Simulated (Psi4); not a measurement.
**H2CO (formaldehyde) at DSD-PBEP86/def2-TZVPP (density fitting for correlation)**

What is the vertical ionisation energy of H2CO (formaldehyde) at DSD-PBEP86/def2-TZVPP (density fitting for correlation)? 

The results are computed with Psi4 1.11.

**Measured values to compare with.**

From NIST CCCBDB, for the gas: vertical ionisation energy 10.88 eV.

The runs below are set against these values where they give the same quantity.

## Step 1: The molecule

The species is H2CO (4 atoms), meant as a singlet with charge 0. SMILES: `C=O`. The coordinates come from a PBE0-D4/def2-TZVP relaxation.

Bond lengths: C1–O2 1.195 Å, C1–H3 1.109 Å, C1–H4 1.109 Å. Angles: O2–C1–H3 122.0°, O2–C1–H4 122.0°, H3–C1–H4 116.0°.

## Step 2: The energy at DSD-PBEP86/def2-TZVPP (density fitting for correlation)

ch2o.in reads:

```
memory 1600 MB

molecule m {
  0 1
  C
  O 1 R2
  H 1 R3 2 A3
  H 1 R4 3 A4 2 D4

  R2 = 1.195366
  R3 = 1.108684
  A3 = 122.0273
  R4 = 1.108774
  A4 = 115.9503
  D4 = 179.9965
  symmetry c1
}

set basis def2-TZVPP
set puream true
set e_convergence 1e-09
set d_convergence 1e-08
set scf_type pk
set dft_radial_points 99
set dft_spherical_points 590
set num_frozen_docc 2

e_tot, wfn = energy("dsd-pbep86", return_wfn=True)
print_variables()
```

Command:

```console
$ psi4 -i ch2o.in -o ch2o.out -n 1
```

ch2o.out:

```text
[...]
  Running in c1 symmetry.
[...]
  Nuclear repulsion =   31.458071317381854
[...]
  Multiplicity = 1
[...]
  Nalpha       = 8
  Nbeta        = 8
[...]
    Number of basis functions: 90
[...]
   @RKS iter   1:  -114.09299434410717   -5.90420e-01   4.55066e-03 DIIS/ADIIS
[...]
   @RKS iter  10:  -114.15892904463927   -1.32161e-12   2.64363e-09 DIIS
[...]
    Orbital Energies [Eh]
    ---------------------
    Doubly Occupied:
       1A    -20.077595     2A    -10.963991     3A     -1.299482
       4A     -0.791886     5A     -0.631793     6A     -0.591395
       7A     -0.501434     8A     -0.386661
[...]
  @RKS Final Energy:  -114.15892904463927
   => Energetics <=
    Nuclear Repulsion Energy =             31.4580713173818545
    One-Electron Energy =                -217.7513751967050268
    Two-Electron Energy =                  76.3212640474067996
    DFT Exchange-Correlation Energy =      -4.1868892127229005
    Empirical Dispersion Energy =           0.0000000000000000
    VV10 Nonlocal Energy =                  0.0000000000000000
    Total Energy =                       -114.1589290446392653
[...]
 Multipole Moments:
 ------------------------------------------------------------------------------------
     Multipole            Electronic (a.u.)      Nuclear  (a.u.)        Total (a.u.)
 ------------------------------------------------------------------------------------
 L = 1.  Multiply by 2.5417464519 to convert [e a0] to [Debye]
 Dipole X            :          0.0000433           -0.0000532           -0.0000099
 Dipole Y            :          0.0001472           -0.0001107            0.0000365
 Dipole Z            :          1.1946457           -2.2199749           -1.0253291
 Magnitude           :                                                    1.0253291
[...]
```

It took 7.2 s on 1 thread of AMD EPYC 9B14 (Zen 4), shared host; peak memory 0.89 GiB.

## Step 3: The doublet cation

ch2o.inp reads:

```
memory 1600 MB

molecule {
  1 2
  C     -0.00529123    -0.00415740    -0.00623610
  O      1.30769048     1.02876690     1.51423754
  H     -1.02952279     1.05767971    -1.49382850
  H     -0.27268748    -2.08228922    -0.01417295
  units bohr
  symmetry c1
  no_reorient
  no_com
}

set basis def2-TZVPP
set reference uks
set puream true
set e_convergence 1e-09
set d_convergence 1e-08
set scf_type pk
set dft_radial_points 99
set dft_spherical_points 590
set num_frozen_docc 2
set maxiter 100

result, w = energy("dsd-pbep86", return_wfn=True)
```

Command:

```console
$ psi4 -i ch2o.inp -o ch2o.out -n 1
```

ch2o.out:

```text
[...]
  Running in c1 symmetry.
[...]
  Nuclear repulsion =   31.458073210444926
[...]
  Multiplicity = 2
[...]
  Nalpha       = 8
  Nbeta        = 7
[...]
    Number of basis functions: 90
[...]
   @UKS iter   1:  -113.72493104511879   -2.22356e-01   2.73320e-03 DIIS/ADIIS
[...]
   @UKS iter  14:  -113.78674527672025   -3.87956e-12   3.17896e-09 DIIS
[...]
   @S^2 Observed:                7.732057688E-01
[...]
    Orbital Energies [Eh]
    ---------------------
    Alpha Occupied:
       1A    -20.551569     2A    -11.318119     3A     -1.752299
       4A     -1.153089     5A     -1.052581     6A     -0.991931
       7A     -0.923924     8A     -0.818849
    Alpha Virtual:
       9A     -0.276521    10A     -0.109256    11A     -0.071051
      12A     -0.048537    13A      0.031394    14A      0.048867
      15A      0.073718    16A      0.218892    17A      0.248373
      18A      0.259080    19A      0.287527    20A      0.319024
      21A      0.332234    22A      0.406602    23A      0.515192
      24A      0.566008    25A      0.630729    26A      0.671945
[...]
  @UKS Final Energy:  -113.78674527672025
   => Energetics <=
    Nuclear Repulsion Energy =             31.4580732104449261
    One-Electron Energy =                -211.6411775814980274
    Two-Electron Energy =                  70.4771157006344851
    DFT Exchange-Correlation Energy =      -4.0807566063016338
    Empirical Dispersion Energy =           0.0000000000000000
    VV10 Nonlocal Energy =                  0.0000000000000000
    Total Energy =                       -113.7867452767202536
[...]
 Multipole Moments:
 ------------------------------------------------------------------------------------
     Multipole            Electronic (a.u.)      Nuclear  (a.u.)        Total (a.u.)
 ------------------------------------------------------------------------------------
 L = 1.  Multiply by 2.5417464519 to convert [e a0] to [Debye]
 Dipole X            :         -9.2642623            9.1275662           -0.1366961
 Dipole Y            :         -7.2881599            7.1805813           -0.1075786
 Dipole Z            :        -10.7268476           10.5684823           -0.1583653
 Magnitude           :                                                    0.2352415
[...]
```

Run time: 14 s. Hardware: 1 thread of AMD EPYC 9B14 (Zen 4), shared host; peak memory 0.89 GiB.

## Step 4: Outcome

At DSD-PBEP86/def2-TZVPP (density fitting for correlation), 2 core orbitals frozen:

```
                                                                quantity          value
                                              singlet H2CO: total energy  -114.36677 Eh
                         singlet H2CO: HOMO energy (SCF part's orbitals)      -10.52 eV
                         singlet H2CO: LUMO energy (SCF part's orbitals)        1.41 eV
                       singlet H2CO: HOMO–LUMO gap (SCF part's orbitals)       11.93 eV
                                            doublet cation: total energy  -113.96328 Eh
doublet cation: HOMO energy (SCF part's orbitals) (highest over α and β)      -22.28 eV
 doublet cation: LUMO energy (SCF part's orbitals) (lowest over α and β)       -9.77 eV
                                                    doublet cation: ⟨S²⟩          0.773
                      vertical ionisation energy (to the doublet cation)      10.980 eV
```

**Reading.** Removing an electron at fixed nuclei costs 10.98 eV (1059 kJ/mol). −ε(HOMO) before ionisation, 10.52 eV, is 0.46 eV below this ionisation energy. The measured vertical value is 10.88 eV (NIST CCCBDB): this level is 0.10 eV (0.9 %) too high.
